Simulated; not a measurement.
**BNH (doublet): from Hartree-Fock to the top rungs at distance B1–H3 = 1.068 Å, 6-31G**

Aim: climb from Hartree-Fock through coupled cluster and multireference methods for BNH (doublet) at one geometry and basis, and see what each rung misses.

The runs use an electronic-structure code, Gaussian basis; 6-31G, core rule «outside noble gas», up to 2 orbitals frozen.

Plan: UHF; CCSD(T) on ROHF; CCSD(T) on UHF; BCCD(T) on ROHF; CISD as a restricted active space (open shells left free, so some higher excitations enter); CCSDT(Q) on ROHF; CCSDT(Q) on UHF; CISDTQ; CCSDTQ on ROHF; CASSCF and MRCISD+Q, 3 electrons in 3 orbitals; CASSCF and NEVPT2, 3 electrons in 3 orbitals; CASSCF and MRCISD+Q, 9 electrons in 9 orbitals; CASSCF and NEVPT2, 9 electrons in 9 orbitals; Full CI; Full CI in the symmetry of the determinant.

18 further runs of the same task are left out: 11 that didn't finish, 7 set aside as unsound or not needed. Runs told in other sessions of the task aren't counted.

**1. The system**

The geometry derives from a PBE0/def2-TZVP stationary point (not a proven minimum). One bond is set to the value named and the two fragments are kept rigid.

3 atoms, charge 0, spin multiplicity 2.

Atoms are counted from 1 here; the program's logs count them from 0.

Bond lengths: B1–N2 1.306 Å, B1–H3 1.068 Å. Angles: N2–B1–H3 180.0°.

In the tables R marks a restricted open-shell determinant and U an unrestricted one; 'pair' is the active space of 3 electrons in 3 orbitals; 'valence' is the active space of 9 electrons in 9 orbitals; energies count from the table's Hartree-Fock row.

**2. UHF**

Contents of in.yaml:

```yaml
crystal:
  periodic: [false, false, false]
  atoms:
    - {symbol: B, position_ang: [0.000000, 0.000000, 0.079221]}
    - {symbol: N, position_ang: [0.000000, 0.000000, -1.226441]}
    - {symbol: H, position_ang: [0.000000, 0.000000, 1.147221]}
basis:
  gaussian: {orbitals: 6-31G}
magnetization: {spin_polarized: true, initial_magnetization: 1}
hamiltonian: {xc: hf}
output: {orbitals: {seedname: orbitals}}
```

Run with:

```sh
$ dft run in.yaml --threads 1 --pin off --events-out ev --progress --plain --max-ram 2393MiB
```

The log of the run:

```text
Functional definition: HF
  name "HF"
  cite "Fock, Z. Phys. 61, 126 (1930) doi:10.1007/BF01340294"
  parent pbe
  exchange = exact_x
  correlation = 0
290 factors; integrals over basis functions are off by at most 1.7e-4 eV
mean field evaluation 1: about -2164.1002 eV, gradient 1.6e1 eV
mean field evaluation 2: about -2164.1028 eV, gradient 1.6e1 eV
mean field evaluation 4: about -2165.7090 eV, gradient 1.4e0 eV
mean field evaluation 8: about -2165.7460 eV, gradient 2.5e-1 eV
mean field evaluation 16: about -2165.2524 eV, gradient 2.3e0 eV
mean field evaluation 32: about -2152.3540 eV, gradient 2.1e1 eV
mean field evaluation 64: about -2165.6297 eV, gradient 4.5e0 eV
mean field evaluation 96: about -2165.7563 eV, gradient 1.3e-1 eV
mean field -2165.75894593 eV, -79.5901732586 hartree, gradient 1.7e-5 eV, S^2 0.815491; 3 other end points of the search recorded, 0 dependent functions left out
reference -2165.75894593 eV, -79.5901732586 hartree; 7, 6 occupied and 13, 14 virtual orbitals, 290 factors
Total energy: -2165.75894593 eV, -79.5901732586 hartree
```

Wall time 0.24 s (1 thread of Intel Xeon at 2.80GHz, shared host).

From the report: ⟨S²⟩ of the determinant 0.815 (pure doublet: 0.75).

**3. CCSD(T) on ROHF**

Changes to in.yaml since step 2:

```diff
@@ -8,4 +8,4 @@
   gaussian: {orbitals: 6-31G}
-magnetization: {spin_polarized: true, initial_magnetization: 1}
-hamiltonian: {xc: hf}
-output: {orbitals: {seedname: orbitals}}
+magnetization: {spin_polarized: false, initial_magnetization: 1}
+correlation: {method: ccsd_t, electrons: outside_noble_gas}
+output: {forces: true}
```

Same command.

The log of the run, shortened:

```text
Functional definition: HF
  name "HF"
  cite "Fock, Z. Phys. 61, 126 (1930) doi:10.1007/BF01340294"
  parent pbe
[...]
290 factors; integrals over basis functions are off by at most 1.7e-4 eV
[...]
mean field -2165.70758710 eV, -79.5882858566 hartree, gradient 2.8e-6 eV, S^2 0.750000; 6 other end points of the search recorded, 0 dependent functions left out
[...]
determinant -2165.70758710 eV, -79.5882858566 hartree, with singles and doubles -2169.87628942 eV, -79.7414828412 hartree
determinant -2164.56379578 eV, -79.5462523008 hartree, with singles and doubles -2169.25867058 eV, -79.7187857675 hartree
2 core orbitals not correlated: weight in the atoms' cores, before any rotation towards them, 1.000 or more for the frozen orbitals, at most 0.000 for the correlated occupied ones
reference -2165.70758710 eV, -79.5882858566 hartree; 5, 4 occupied and 13, 14 virtual orbitals, 290 factors
second order -3.72855129 eV of doubles, -0.01111704 eV of singles
cycle   1  -4.16915513 eV  change   -4.5e-4 eV  update   1.1e-3
[...]
cycle   9  -4.16997163 eV  change    5.1e-7 eV  update   4.6e-7
perturbative correction -0.12623705 eV, -0.0046391262 hartree
[...]
Total energy: -2170.00379579 eV, -79.7461686138 hartree
Atom 0 at     0.000000     0.000000     0.079221 Å, force     0.000000     0.000000    -1.576196 eV/Å
Atom 1 at     0.000000     0.000000    -1.226441 Å, force    -0.000000     0.000000    -2.404325 eV/Å
Atom 2 at     0.000000     0.000000     1.147221 Å, force     0.000000     0.000000     3.980521 eV/Å
Dipole moment:     0.000000     0.000000     0.532522 e Å
```

Run time: 0.84 s. Hardware: 1 thread of Intel Xeon at 2.80GHz, shared host.

From the report: correlation -4.2962 eV; T1 0.023; largest double amplitude 0.12.

**4. CCSD(T) on UHF**

Changes to in.yaml since step 3:

```diff
@@ -8,3 +8,3 @@
   gaussian: {orbitals: 6-31G}
-magnetization: {spin_polarized: false, initial_magnetization: 1}
+magnetization: {spin_polarized: true, initial_magnetization: 1}
 correlation: {method: ccsd_t, electrons: outside_noble_gas}
```

The command is unchanged.

The log of the run, shortened:

```text
Functional definition: HF
  name "HF"
  cite "Fock, Z. Phys. 61, 126 (1930) doi:10.1007/BF01340294"
  parent pbe
[...]
290 factors; integrals over basis functions are off by at most 1.7e-4 eV
[...]
mean field -2165.75894593 eV, -79.5901732586 hartree, gradient 2.6e-6 eV, S^2 0.815491; 11 other end points of the search recorded, 0 dependent functions left out
determinant -2165.75894593 eV, -79.5901732586 hartree, with singles and doubles -2169.88084462 eV, -79.7416502419 hartree
determinant -2164.84721266 eV, -79.5566676791 hartree, with singles and doubles -2169.25790763 eV, -79.7187577296 hartree
2 core orbitals not correlated: weight in the atoms' cores, before any rotation towards them, 1.000 or more for the frozen orbitals, at most 0.000 for the correlated occupied ones
reference -2165.75894593 eV, -79.5901732586 hartree; 5, 4 occupied and 13, 14 virtual orbitals, 290 factors
second order -3.58644860 eV of doubles, -0.00000000 eV of singles
cycle   1  -4.12260949 eV  change   -7.1e-4 eV  update   1.6e-3
[...]
cycle  10  -4.12391658 eV  change   -3.4e-7 eV  update   2.4e-7
perturbative correction -0.11853193 eV, -0.0043559681 hartree
[...]
Total energy: -2170.00139443 eV, -79.7460803657 hartree
Atom 0 at     0.000000     0.000000     0.079221 Å, force     0.000000     0.000000    -1.636836 eV/Å
Atom 1 at     0.000000     0.000000    -1.226441 Å, force    -0.000000    -0.000000    -2.343688 eV/Å
Atom 2 at     0.000000     0.000000     1.147221 Å, force    -0.000000     0.000000     3.980524 eV/Å
Dipole moment:    -0.000000    -0.000000     0.534258 e Å
```

Wall time 0.84 s (1 thread of Intel Xeon at 2.80GHz, shared host).

From the report: ⟨S²⟩ of the determinant 0.815 (pure doublet: 0.75); correlation -4.2424 eV; T1 0.036; largest double amplitude 0.12.

**5. BCCD(T) on ROHF**

Changes to in.yaml since step 4:

```diff
@@ -8,4 +8,3 @@
   gaussian: {orbitals: 6-31G}
-magnetization: {spin_polarized: true, initial_magnetization: 1}
-correlation: {method: ccsd_t, electrons: outside_noble_gas}
-output: {forces: true}
+magnetization: {spin_polarized: false, initial_magnetization: 1}
+correlation: {method: bccd_t, electrons: outside_noble_gas}
```

Launched as before.

The log of the run, shortened:

```text
Functional definition: HF
  name "HF"
  cite "Fock, Z. Phys. 61, 126 (1930) doi:10.1007/BF01340294"
  parent pbe
[...]
290 factors; integrals over basis functions are off by at most 1.7e-4 eV
[...]
mean field -2165.70758710 eV, -79.5882858566 hartree, gradient 2.8e-6 eV, S^2 0.750000; 6 other end points of the search recorded, 0 dependent functions left out
[...]
determinant -2165.70758710 eV, -79.5882858566 hartree, with singles and doubles -2169.87628942 eV, -79.7414828412 hartree
determinant -2164.56379578 eV, -79.5462523008 hartree, with singles and doubles -2169.25867058 eV, -79.7187857675 hartree
2 core orbitals not correlated: weight in the atoms' cores, before any rotation towards them, 1.000 or more for the frozen orbitals, at most 0.000 for the correlated occupied ones
reference -2165.70758710 eV, -79.5882858566 hartree; 5, 4 occupied and 13, 14 virtual orbitals, 290 factors
second order -3.72855129 eV of doubles, -0.01111704 eV of singles
cycle   1  -4.15006556 eV  change    1.9e-2 eV  update   1.7e-2
[...]
cycle  10  -4.14759499 eV  change   -9.9e-8 eV  update   5.7e-6
perturbative correction -0.14434435 eV, -0.0053045569 hartree
Total energy: -2169.99952644 eV, -79.7460117181 hartree
```

It took 0.72 s on 1 thread of Intel Xeon at 2.80GHz, shared host.

From the report: correlation -4.2919 eV; largest double amplitude 0.12.

**6. CISD as a restricted active space (open shells left free, so some higher excitations enter)**

Changes to in.yaml since step 5:

```diff
@@ -9,2 +9,2 @@
 magnetization: {spin_polarized: false, initial_magnetization: 1}
-correlation: {method: bccd_t, electrons: outside_noble_gas}
+correlation: {active_space: {ras: {orbitals: [4, 1, 13], electrons: 9, max_holes: 2, max_particles: 2}, fixed_orbitals: true}}
```

The command is unchanged.

The log of the run:

```text
Functional definition: HF
  name "HF"
  cite "Fock, Z. Phys. 61, 126 (1930) doi:10.1007/BF01340294"
  parent pbe
  exchange = exact_x
  correlation = 0
290 factors; integrals over basis functions are off by at most 1.7e-4 eV
mean field evaluation 1: about -2164.1618 eV, gradient 2.2e1 eV
mean field evaluation 2: about -2164.1643 eV, gradient 2.2e1 eV
mean field evaluation 4: about -2165.6617 eV, gradient 2.3e0 eV
mean field evaluation 8: about -2165.7074 eV, gradient 9.2e-2 eV
mean field evaluation 16: about -2165.7076 eV, gradient 1.1e-2 eV
mean field evaluation 32: about -2164.5638 eV, gradient 1.0e-4 eV
mean field -2165.70758710 eV, -79.5882858566 hartree, gradient 2.8e-6 eV, S^2 0.750000; 6 other end points of the search recorded, 0 dependent functions left out
reference -2165.70758710 eV, -79.5882858566 hartree; 7, 6 occupied and 13, 14 virtual orbitals, 290 factors
state -2169.66282491 eV, -79.7336381651 hartree
Total energy: -2169.66282491 eV, -79.7336381651 hartree
```

Wall time 0.57 s (1 thread of Intel Xeon at 2.80GHz, shared host).

From the report: 2,264 determinants.

**7. CCSDT(Q) on ROHF**

Changes to in.yaml since step 6:

```diff
@@ -9,2 +9,2 @@
 magnetization: {spin_polarized: false, initial_magnetization: 1}
-correlation: {active_space: {ras: {orbitals: [4, 1, 13], electrons: 9, max_holes: 2, max_particles: 2}, fixed_orbitals: true}}
+correlation: {method: ccsdt_q, electrons: outside_noble_gas}
```

Same command.

The log of the run, shortened:

```text
Functional definition: HF
  name "HF"
  cite "Fock, Z. Phys. 61, 126 (1930) doi:10.1007/BF01340294"
  parent pbe
[...]
446 factors; integrals over basis functions are off by at most 7.3e-8 eV
[...]
mean field -2165.70764415 eV, -79.5882879532 hartree, gradient 2.8e-6 eV, S^2 0.750000; 6 other end points of the search recorded, 0 dependent functions left out
[...]
determinant -2165.70764415 eV, -79.5882879532 hartree, with singles and doubles -2169.87634501 eV, -79.7414848840 hartree
determinant -2164.56386611 eV, -79.5462548853 hartree, with singles and doubles -2169.25873565 eV, -79.7187881588 hartree
2 core orbitals not correlated: weight in the atoms' cores, before any rotation towards them, 1.000 or more for the frozen orbitals, at most 0.000 for the correlated occupied ones
reference -2165.70764415 eV, -79.5882879532 hartree; 5, 4 occupied and 13, 14 virtual orbitals, 446 factors
second order -3.72857264 eV of doubles, -0.01111684 eV of singles
cycle   1  -3.91680585 eV  change   -1.8e-1 eV  update   8.3e-2
[...]
cycle  17  -4.31834927 eV  change    5.0e-7 eV  update   3.6e-7
perturbative correction -0.01330508 eV, -0.0004889528 hartree
Total energy: -2170.03929851 eV, -79.7474733146 hartree
```

It took 3.1 s on 1 thread of Intel Xeon at 2.80GHz, shared host.

From the report: correlation -4.3317 eV; T1 0.020; largest double amplitude 0.13.

**8. CCSDT(Q) on UHF**

Changes to in.yaml since step 7:

```diff
@@ -8,3 +8,3 @@
   gaussian: {orbitals: 6-31G}
-magnetization: {spin_polarized: false, initial_magnetization: 1}
+magnetization: {spin_polarized: true, initial_magnetization: 1}
 correlation: {method: ccsdt_q, electrons: outside_noble_gas}
```

The command is unchanged.

The log of the run, shortened:

```text
Functional definition: HF
  name "HF"
  cite "Fock, Z. Phys. 61, 126 (1930) doi:10.1007/BF01340294"
  parent pbe
[...]
446 factors; integrals over basis functions are off by at most 7.3e-8 eV
[...]
mean field -2165.75900046 eV, -79.5901752626 hartree, gradient 2.7e-6 eV, S^2 0.815486; 10 other end points of the search recorded, 0 dependent functions left out
determinant -2165.75900046 eV, -79.5901752626 hartree, with singles and doubles -2169.88090004 eV, -79.7416522783 hartree
determinant -2164.84727900 eV, -79.5566701170 hartree, with singles and doubles -2169.25797221 eV, -79.7187601030 hartree
2 core orbitals not correlated: weight in the atoms' cores, before any rotation towards them, 1.000 or more for the frozen orbitals, at most 0.000 for the correlated occupied ones
reference -2165.75900046 eV, -79.5901752626 hartree; 5, 4 occupied and 13, 14 virtual orbitals, 446 factors
second order -3.58647814 eV of doubles, -0.00000000 eV of singles
cycle   1  -3.80084286 eV  change   -2.1e-1 eV  update   8.4e-2
[...]
cycle  18  -4.26747816 eV  change    6.9e-7 eV  update   3.0e-7
perturbative correction -0.01439686 eV, -0.0005290748 hartree
Total energy: -2170.04087548 eV, -79.7475312672 hartree
```

Run time: 3.1 s. Hardware: 1 thread of Intel Xeon at 2.80GHz, shared host.

From the report: ⟨S²⟩ of the determinant 0.815 (pure doublet: 0.75); correlation -4.2819 eV; T1 0.035; largest double amplitude 0.13.

**9. CISDTQ**

Changes to in.yaml since step 8:

```diff
@@ -8,3 +8,3 @@
   gaussian: {orbitals: 6-31G}
-magnetization: {spin_polarized: true, initial_magnetization: 1}
-correlation: {method: ccsdt_q, electrons: outside_noble_gas}
+magnetization: {spin_polarized: false, initial_magnetization: 1}
+correlation: {active_space: {ras: {orbitals: [4, 1, 13], electrons: 9, max_holes: 4, max_particles: 4}, fixed_orbitals: true}}
```

The command is unchanged.

The log of the run:

```text
Functional definition: HF
  name "HF"
  cite "Fock, Z. Phys. 61, 126 (1930) doi:10.1007/BF01340294"
  parent pbe
  exchange = exact_x
  correlation = 0
290 factors; integrals over basis functions are off by at most 1.7e-4 eV
mean field evaluation 1: about -2164.1618 eV, gradient 2.2e1 eV
mean field evaluation 2: about -2164.1643 eV, gradient 2.2e1 eV
mean field evaluation 4: about -2165.6617 eV, gradient 2.3e0 eV
mean field evaluation 8: about -2165.7074 eV, gradient 9.2e-2 eV
mean field evaluation 16: about -2165.7076 eV, gradient 1.1e-2 eV
mean field evaluation 32: about -2164.5638 eV, gradient 1.0e-4 eV
mean field -2165.70758710 eV, -79.5882858566 hartree, gradient 2.8e-6 eV, S^2 0.750000; 6 other end points of the search recorded, 0 dependent functions left out
reference -2165.70758710 eV, -79.5882858566 hartree; 7, 6 occupied and 13, 14 virtual orbitals, 290 factors
state -2170.02425917 eV, -79.7469206293 hartree
Total energy: -2170.02425917 eV, -79.7469206293 hartree
```

Wall time 6.5 s (1 thread of Intel Xeon at 2.80GHz, shared host).

From the report: 257,642 determinants.

**10. CCSDTQ on ROHF**

Changes to in.yaml since step 9:

```diff
@@ -9,2 +9,2 @@
 magnetization: {spin_polarized: false, initial_magnetization: 1}
-correlation: {active_space: {ras: {orbitals: [4, 1, 13], electrons: 9, max_holes: 4, max_particles: 4}, fixed_orbitals: true}}
+correlation: {method: ccsdtq, electrons: outside_noble_gas}
```

Launched as before.

The log of the run, shortened:

```text
Functional definition: HF
  name "HF"
  cite "Fock, Z. Phys. 61, 126 (1930) doi:10.1007/BF01340294"
  parent pbe
[...]
446 factors; integrals over basis functions are off by at most 7.3e-8 eV
[...]
mean field -2165.70764415 eV, -79.5882879532 hartree, gradient 2.8e-6 eV, S^2 0.750000; 6 other end points of the search recorded, 0 dependent functions left out
[...]
determinant -2165.70764415 eV, -79.5882879532 hartree, with singles and doubles -2169.87634501 eV, -79.7414848840 hartree
determinant -2164.56386611 eV, -79.5462548853 hartree, with singles and doubles -2169.25873565 eV, -79.7187881588 hartree
2 core orbitals not correlated: weight in the atoms' cores, before any rotation towards them, 1.000 or more for the frozen orbitals, at most 0.000 for the correlated occupied ones
reference -2165.70764415 eV, -79.5882879532 hartree; 5, 4 occupied and 13, 14 virtual orbitals, 446 factors
second order -3.72857264 eV of doubles, -0.01111684 eV of singles
cycle   1  -3.91680585 eV  change   -1.8e-1 eV  update   8.3e-2
[...]
cycle  18  -4.33140903 eV  change   -8.1e-7 eV  update   6.6e-7
Total energy: -2170.03905318 eV, -79.7474642990 hartree
```

Wall time 33 s (1 thread of Intel Xeon at 2.80GHz, shared host); peak memory 0.32 GiB.

From the report: correlation -4.3314 eV; T1 0.020; largest double amplitude 0.13.

**11. CASSCF and MRCISD+Q, 3 electrons in 3 orbitals**

Changes to in.yaml since step 10:

```diff
@@ -9,2 +9,2 @@
 magnetization: {spin_polarized: false, initial_magnetization: 1}
-correlation: {method: ccsdtq, electrons: outside_noble_gas}
+correlation: {method: fic_mrcisd_q, electrons: outside_noble_gas, active_space: {window: {electrons: 3, orbitals: 3}}}
```

The command is unchanged.

The log of the run, shortened:

```text
Functional definition: HF
  name "HF"
  cite "Fock, Z. Phys. 61, 126 (1930) doi:10.1007/BF01340294"
  parent pbe
[...]
290 factors; integrals over basis functions are off by at most 1.7e-4 eV
[...]
mean field -2165.70758710 eV, -79.5882858566 hartree, gradient 2.8e-6 eV, S^2 0.750000; 6 other end points of the search recorded, 0 dependent functions left out
reference -2165.70758710 eV, -79.5882858566 hartree; 7, 6 occupied and 13, 14 virtual orbitals, 290 factors
state -2166.49131851 eV, -79.6170874548 hartree
contracted CI cycle   1: correlation 0.00000000 eV, 0.0000000000 hartree, residual 1.48e1 eV
contracted CI cycle   2: correlation -3.09637638 eV, -0.1137897331 hartree, residual 2.95e0 eV
contracted CI cycle   3: correlation -3.25460681 eV, -0.1196045943 hartree, residual 7.78e-1 eV
contracted CI cycle   4: correlation -3.26736217 eV, -0.1200733449 hartree, residual 2.33e-1 eV
contracted CI cycle   5: correlation -3.26859198 eV, -0.1201185399 hartree, residual 8.07e-2 eV
contracted CI cycle   6: correlation -3.26872733 eV, -0.1201235138 hartree, residual 2.83e-2 eV
contracted CI cycle   7: correlation -3.26874327 eV, -0.1201240994 hartree, residual 7.89e-3 eV
contracted CI cycle   8: correlation -3.26874460 eV, -0.1201241485 hartree, residual 2.52e-3 eV
contracted CI cycle   9: correlation -3.26874473 eV, -0.1201241534 hartree, residual 9.17e-4 eV
state -2166.49131851 eV, -79.6170874548 hartree; corrected -2169.96909952 eV, -79.7448935494 hartree
Total energy: -2169.96909952 eV, -79.7448935494 hartree
```

Run time: 0.39 s. Hardware: 1 thread of Intel Xeon at 2.80GHz, shared host.

From the report: 5 determinants; active occupations 1.92, 1.00, 0.08.

**12. CASSCF and NEVPT2, 3 electrons in 3 orbitals**

Changes to in.yaml since step 11:

```diff
@@ -9,2 +9,2 @@
 magnetization: {spin_polarized: false, initial_magnetization: 1}
-correlation: {method: fic_mrcisd_q, electrons: outside_noble_gas, active_space: {window: {electrons: 3, orbitals: 3}}}
+correlation: {method: sc_nevpt2, electrons: outside_noble_gas, active_space: {window: {electrons: 3, orbitals: 3}}}
```

The command is unchanged.

The log of the run:

```text
Functional definition: HF
  name "HF"
  cite "Fock, Z. Phys. 61, 126 (1930) doi:10.1007/BF01340294"
  parent pbe
  exchange = exact_x
  correlation = 0
290 factors; integrals over basis functions are off by at most 1.7e-4 eV
mean field evaluation 1: about -2164.1618 eV, gradient 2.2e1 eV
mean field evaluation 2: about -2164.1643 eV, gradient 2.2e1 eV
mean field evaluation 4: about -2165.6617 eV, gradient 2.3e0 eV
mean field evaluation 8: about -2165.7074 eV, gradient 9.2e-2 eV
mean field evaluation 16: about -2165.7076 eV, gradient 1.1e-2 eV
mean field evaluation 32: about -2164.5638 eV, gradient 1.0e-4 eV
mean field -2165.70758710 eV, -79.5882858566 hartree, gradient 2.8e-6 eV, S^2 0.750000; 6 other end points of the search recorded, 0 dependent functions left out
reference -2165.70758710 eV, -79.5882858566 hartree; 7, 6 occupied and 13, 14 virtual orbitals, 290 factors
state -2166.49131851 eV, -79.6170874548 hartree
state -2166.49131851 eV, -79.6170874548 hartree; corrected -2169.46331671 eV, -79.7263063739 hartree
Total energy: -2169.46331671 eV, -79.7263063739 hartree
```

Wall time 0.3 s (1 thread of Intel Xeon at 2.80GHz, shared host).

From the report: 5 determinants; active occupations 1.92, 1.00, 0.08.

(Continued in part 2 of 2.)
